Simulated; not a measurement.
**AlPH (quartet): one geometry, many settings at scale of all distances = 2.002**

What do other methods and options give for AlPH (quartet) at this geometry, and how long do they take?

Method: the settings change from run to run; program: unnamed code, Gaussian basis.

10 further runs of the same task are left out: 7 that didn't finish, 3 set aside as unsound or not needed.

## Step 1: The geometry

The geometry derives from a PBE0/def2-TZVP stationary point (not a proven minimum). All distances are scaled together.

3 atoms, charge 0, spin multiplicity 4.

Atoms are counted from 1 here; the program's logs count them from 0.

No contacts short enough for the rule that draws bonds.

## Step 2: MP2 on UHF/def2-SVP

Input file in.yaml:

```yaml
crystal:
  periodic: [false, false, false]
  atoms:
    - {symbol: Al, position_ang: [0.000000, 0.069755, 2.603725]}
    - {symbol: P, position_ang: [0.000000, -0.147436, -2.179492]}
    - {symbol: H, position_ang: [0.000000, 2.663396, -2.723817]}
basis:
  gaussian: {orbitals: def2-SVP, point_charges: [{charge: -1.00, position_ang: [2.863, 0.616, 0.063]}]}
magnetization: {spin_polarized: true, initial_magnetization: 3}
correlation: {method: mp2, electrons: outside_noble_gas}
```

The run is started by

```sh
> dft run in.yaml --threads 1 --pin off --events-out ev --progress --plain --max-ram 2393MiB
```

The log of the run (excerpt; [...] marks lines left out):

```text
Functional definition: HF
  name "HF"
  cite "Fock, Z. Phys. 61, 126 (1930) doi:10.1007/BF01340294"
  parent pbe
[...]
373 factors; integrals over basis functions are off by at most 2.9e-4 eV
[...]
mean field -15861.59785232 eV, -582.9029696956 hartree, gradient 1.0e-8 eV, S^2 4.701115; 15 other end points of the search recorded, 0 dependent functions left out
10 core orbitals not correlated: weight in the atoms' cores, before any rotation towards them, 1.000 or more for the frozen orbitals, at most 0.000 for the correlated occupied ones
reference -15861.59785232 eV, -582.9029696956 hartree; 6, 3 occupied and 25, 28 virtual orbitals, 373 factors
second order -2.47434908 eV of doubles, -0.00000000 eV of singles
Total energy: -15864.07220141 eV, -582.9939003473 hartree
```

It took 2.6 s on 1 thread of Arm Neoverse V1, shared host.

From the report: ⟨S²⟩ of the determinant 4.701 (pure quartet: 3.75). The determinant is far from a pure spin state, so its energy mixes those of several spin states (harmless only where they are near-degenerate, as at dissociation).

## Step 3: HF/6-31G

Input file in.yaml:

```yaml
crystal:
  periodic: [false, false, false]
  atoms:
    - {symbol: Al, position_ang: [0.000000, 0.069755, 2.603725]}
    - {symbol: P, position_ang: [0.000000, -0.147436, -2.179492]}
    - {symbol: H, position_ang: [0.000000, 2.663396, -2.723817]}
basis:
  gaussian: {orbitals: 6-31G}
magnetization: {spin_polarized: true, initial_magnetization: 3}
hamiltonian: {xc: hf}
accuracy: high
output: {orbitals: {seedname: orbitals}}
```

The command is unchanged.

The log of the run (excerpt; [...] marks lines left out):

```text
Functional definition: HF
  name "HF"
  cite "Fock, Z. Phys. 61, 126 (1930) doi:10.1007/BF01340294"
  parent pbe
[...]
545 factors; integrals over basis functions are off by at most 3.8e-9 eV
[...]
mean field -15865.40408103 eV, -583.0428460208 hartree, gradient 9.5e-9 eV, S^2 4.691600; 10 other end points of the search recorded, 0 dependent functions left out
reference -15865.40408103 eV, -583.0428460208 hartree; 16, 13 occupied and 12, 15 virtual orbitals, 545 factors
Total energy: -15865.40408103 eV, -583.0428460208 hartree
```

Run time: 1.8 s. Hardware: 1 thread of Arm Neoverse V1, shared host.

From the report: ⟨S²⟩ of the determinant 4.692 (pure quartet: 3.75). The determinant is far from a pure spin state, so its energy mixes those of several spin states (harmless only where they are near-degenerate, as at dissociation).

## Step 4: HF/6-31G

Edit in.yaml of step 3 so:

```diff
@@ -8,5 +8,4 @@
   gaussian: {orbitals: 6-31G}
-magnetization: {spin_polarized: true, initial_magnetization: 3}
+magnetization: {spin_polarized: false, initial_magnetization: 3}
 hamiltonian: {xc: hf}
-accuracy: high
-output: {orbitals: {seedname: orbitals}}
+output: {forces: true, orbitals: {seedname: orbitals}}
```

The command is unchanged.

The log of the run (excerpt; [...] marks lines left out):

```text
Functional definition: HF
  name "HF"
  cite "Fock, Z. Phys. 61, 126 (1930) doi:10.1007/BF01340294"
  parent pbe
[...]
313 factors; integrals over basis functions are off by at most 2.0e-4 eV
[...]
mean field -15863.02076357 eV, -582.9552607196 hartree, gradient 1.7e-5 eV, S^2 3.750000; 9 other end points of the search recorded, 0 dependent functions left out
[...]
reference -15863.02076357 eV, -582.9552607196 hartree; 16, 13 occupied and 12, 15 virtual orbitals, 313 factors
Total energy: -15863.02076357 eV, -582.9552607196 hartree
Atom 0 at     0.000000     0.069755     2.603725 Å, force     0.000000    -0.058200    -0.969269 eV/Å
Atom 1 at     0.000000    -0.147436    -2.179492 Å, force    -0.000000    -0.388567     1.079932 eV/Å
Atom 2 at     0.000000     2.663396    -2.723817 Å, force    -0.000000     0.446767    -0.110663 eV/Å
Dipole moment:    -0.000000     0.110110     2.115726 e Å
```

It took 1.2 s on 1 thread of Arm Neoverse V1, shared host.

## Step 5: NEVPT2(7,5)/STO-3G

Edit in.yaml of step 4 so:

```diff
@@ -7,5 +7,4 @@
 basis:
-  gaussian: {orbitals: 6-31G}
+  gaussian: {orbitals: STO-3G, point_charges: [{charge: -1.00, position_ang: [2.704, -0.261, -0.199]}]}
 magnetization: {spin_polarized: false, initial_magnetization: 3}
-hamiltonian: {xc: hf}
-output: {forces: true, orbitals: {seedname: orbitals}}
+correlation: {method: sc_nevpt2, electrons: outside_noble_gas, active_space: {window: {electrons: 7, orbitals: 5}, states: [{multiplicity: 4, weights: [1, 1]}]}}
```

Launched as before.

The log of the run (excerpt; [...] marks lines left out):

```text
Functional definition: HF
  name "HF"
  cite "Fock, Z. Phys. 61, 126 (1930) doi:10.1007/BF01340294"
  parent pbe
[...]
275 factors; integrals over basis functions are off by at most 2.8e-8 eV
[...]
mean field -15676.25184059 eV, -576.0916293964 hartree, gradient 1.2e-6 eV, S^2 3.750000; 21 other end points of the search recorded, 0 dependent functions left out
reference -15676.25184059 eV, -576.0916293964 hartree; 16, 13 occupied and 3, 6 virtual orbitals, 275 factors
[...]
state -15674.53009377 eV, -576.0283563678 hartree; corrected -15675.92485718 eV, -576.0796129780 hartree
state -15676.24857993 eV, -576.0915095695 hartree; corrected -15676.79987795 eV, -576.1117693982 hartree
state -15676.12190092 eV, -576.0868542016 hartree; corrected -15676.67287473 eV, -576.1071021159 hartree
WARN: 1 active orbitals are nearly empty or full. The corrections depend on them more than the energy does, and are more stable in an active space without them
Total energy: -15676.73637634 eV, -576.1094357570 hartree
```

Wall time 1.7 s (1 thread of Arm Neoverse V1, shared host).

From the report: 10 determinants; active occupations (of the averaged states) 2.00, 1.50, 1.50, 1.00, 1.00. 

## Step 6: HF/6-31G

Input file in.yaml:

```yaml
crystal:
  periodic: [false, false, false]
  atoms:
    - {symbol: Al, position_ang: [0.000000, 0.069755, 2.603725]}
    - {symbol: P, position_ang: [0.000000, -0.147436, -2.179492]}
    - {symbol: H, position_ang: [0.000000, 2.663396, -2.723817]}
basis:
  gaussian: {orbitals: 6-31G, fitting: {mean_field: def2-universal-jkfit}}
magnetization: {spin_polarized: true, initial_magnetization: 3}
hamiltonian: {xc: hf, pseudopotentials: {relativity: none}}
output: {orbitals: {seedname: orbitals}}
```

The command is unchanged.

The log of the run (excerpt; [...] marks lines left out):

```text
Functional definition: HF
  name "HF"
  cite "Fock, Z. Phys. 61, 126 (1930) doi:10.1007/BF01340294"
  parent pbe
[...]
274 factors; integrals over basis functions are off by at most 1.8e-1 eV
[...]
mean field -15865.40390490 eV, -583.0428395481 hartree, gradient 3.2e-6 eV, S^2 4.691580; 8 other end points of the search recorded, 0 dependent functions left out
reference -15865.40390490 eV, -583.0428395481 hartree; 16, 13 occupied and 12, 15 virtual orbitals, 274 factors
Total energy: -15865.40390490 eV, -583.0428395481 hartree
```

Run time: 1.4 s. Hardware: 1 thread of Arm Neoverse V1, shared host.

From the report: ⟨S²⟩ of the determinant 4.692 (pure quartet: 3.75). The determinant is far from a pure spin state, so its energy mixes those of several spin states (harmless only where they are near-degenerate, as at dissociation).

[end of part 1 of 3]
